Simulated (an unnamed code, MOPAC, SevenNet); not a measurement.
# Rutile SnO2: properties by level of theory

Reference values: lattice constant a 4.737 Å (measured, room temperature, not corrected to a static lattice; as tabulated in Hiroi (2015), arXiv:1503.02262); lattice parameter c 3.186 Å (measured, room temperature, not corrected to a static lattice; as tabulated in Hiroi (2015), arXiv:1503.02262).

```
level (code)                              lattice constant a (Å)  c axis length (Å)
----------------------------------------  ----------------------  -----------------
MNDO semi-empirical Hartree-Fock (MOPAC)                   4.792              3.171
PM7 semi-empirical Hartree-Fock (MOPAC)                    4.705              3.110
SevenNet-l3i5                                                  ?              3.243
PBEsol+SOC (unnamed code)                                        4.769                  ?
r²SCAN+SOC (unnamed code)                                        4.760              3.200
```

Problem. Complete the blanks.

Solution. 
- SevenNet-l3i5, lattice constant a (Å): 4.830
- PBEsol+SOC (unnamed code), c axis length (Å): 3.211

Differences from the reference values (errors of the level alone only where the reference is corrected to a static lattice):

```json
[
 {"level": "MNDO semi-empirical Hartree-Fock (MOPAC)", "lattice constant a (%)": "+1.16", "lattice parameter c (%)": "-0.47"},
 {"level": "PM7 semi-empirical Hartree-Fock (MOPAC)", "lattice constant a (%)": "-0.68", "lattice parameter c (%)": "-2.39"},
 {"level": "SevenNet-l3i5", "lattice constant a (%)": "+1.96", "lattice parameter c (%)": "+1.79"},
 {"level": "PBEsol+SOC", "lattice constant a (%)": "+0.68", "lattice parameter c (%)": "+0.78"},
 {"level": "r²SCAN+SOC", "lattice constant a (%)": "+0.49", "lattice parameter c (%)": "+0.44"}
]
```

Nearest: lattice constant a, not ranked (reference at room or unstated temperature); lattice parameter c, not ranked (reference at room or unstated temperature).

Machine-learned potentials (SevenNet-l3i5) are trained on DFT data: a solid inside that data is no test of them.

Caveats: the method was fitted mainly to molecules (MNDO semi-empirical Hartree-Fock (MOPAC), PM7 semi-empirical Hartree-Fock (MOPAC)); the run uses a supercell at the zone centre in place of a k mesh (MNDO semi-empirical Hartree-Fock (MOPAC), PM7 semi-empirical Hartree-Fock (MOPAC)). The unnamed code's density-functional and Hartree–Fock values are scalar-relativistic unless marked +SOC, with PAW data made under PBE.

Differences are worked out from the printed values.

Static lattice: no zero-point or thermal effects.
